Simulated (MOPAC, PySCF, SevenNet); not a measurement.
# Zinc-blende InAs, bulk modulus

Reference value: 58.6 GPa (measured, 0 K value with the zero-point phonon effect removed; as tabulated in Mejia-Rodriguez and Trickey (2018), arXiv:1807.09216).

```
level (code)                             value (GPa)  cell (Å³/atom)
---------------------------------------  -----------  --------------
PM6 semi-empirical Hartree-Fock (MOPAC)          130           26.68
SevenNet-l3i5                                   49.1           29.67
Hartree–Fock (PySCF)                        65.2 ± 2           29.31
MP2 (PySCF)                                        …           29.14
```

Question: What belongs in the gaps?

Answer: 
- MP2 (PySCF), value (GPa): 59.8 ± 2

Errors against the reference: PM6 semi-empirical Hartree-Fock (MOPAC) +122 %, SevenNet-l3i5 -16.2 %, Hartree–Fock +11.3 %, MP2 +2.0 %.

Closest of the ranked levels: MP2 (+2.0 %). Farthest off among them: PM6 semi-empirical Hartree-Fock (MOPAC) (+122 %).

A ± on a computed value is a rough bar: the spread of its extrapolation, a floor set from checks against published values, or a statistical error. PM6 semi-empirical Hartree-Fock (MOPAC): the method was fitted mainly to molecules. PM6 semi-empirical Hartree-Fock (MOPAC): the run uses a supercell at the zone centre in place of a k mesh. MP2: the In 4d shell is left out of the correlation, which can shift both the cell and the bulk modulus, so the small error is no clean test of MP2 itself. Each level is taken at its own relaxed cell.

Machine-learned potentials (SevenNet-l3i5) are trained on DFT data: a solid inside that data is no test of them.

Differences are worked out from the printed values.
